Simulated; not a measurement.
## Property card for FeAs₂

FeAs₂:
```
FeAs2
1.0
    5.30333     0.00000     0.00000
    0.00000     5.98875     0.00000
    0.00000     0.00000     2.88668
Fe As
2 4
Direct
  0.00000   0.00000   0.00000
  0.50000   0.50000   0.50000
  0.17902   0.36104   0.00000
  0.82098   0.63896   0.00000
  0.67902   0.13896   0.50000
  0.32098   0.86104   0.50000
```

Space group Pnnm (No. 58); conventional cell a = 5.3033 Å, b = 5.9887 Å, c = 2.8867 Å, α = β = γ = 90.00°.

Method: PBE in a plane-wave PAW code. Structure relaxed to zero pressure with the same functional. Other levels are named where they apply.

**Cell and energy**

| Item | Result |
|---|---|
| Volume per atom | 15.28 Å³ |
| Density | 7.45 g/cm³ |
| Formation energy from the elements (no fitted shifts) | -0.26 eV/atom |

**Electronic structure**

| Item | Result |
|---|---|
| Band gap | 0.27 eV (indirect) |
| Valence-band maximum | off the standard path, at k = (0.000, 0.484, 0.188) in fractions of the reciprocal vectors |
| Conduction-band minimum | on the Γ–Z line, 56 % of the way from Γ (k = 0.000, 0.000, 0.281 in fractions of the reciprocal vectors) (2 equivalent valleys) |
| Smallest direct gap on the standard path | 0.49 eV |
| Electron effective mass | 0.86, 1.6, 5.0 mₑ (principal values) |

**Magnetism**

| Item | Value |
|---|---|
| Magnetic order | non-magnetic (starting moments vanished) |

**Mechanics**

| Item | Value |
|---|---|
| Bulk modulus (Birch–Murnaghan fit) | 139 GPa |
| Pressure derivative B′ | 4.7 |

Measured values beside these (the calculation is for a static lattice, so differences also hold thermal and zero-point effects unless the basis says static lattice):

| quantity | measured | PBE | basis and source |
|---|---|---|---|
| gap (eV) | 0.22 | 0.27 (no spin–orbit coupling) | transport: resistivity; temperature not stated; as given in A. Pishtshev, P. Rubin, Physical review. B. (2016), arXiv:1603.02958 |

The workflow started from an entry of the Crystallography Open Database (COD). Whether it is the stable phase at ambient conditions was not checked. The cell was relaxed with PBE under the symmetry of its start; whether a distortion lowers the energy is not shown. The workflow began spin-polarised and lost its moments. The references are the lowest solids computed at this level, not always the standard phases. Spin–orbit coupling is left out wherever it is not named.

Potentials: the later of the program's two PAW sets.
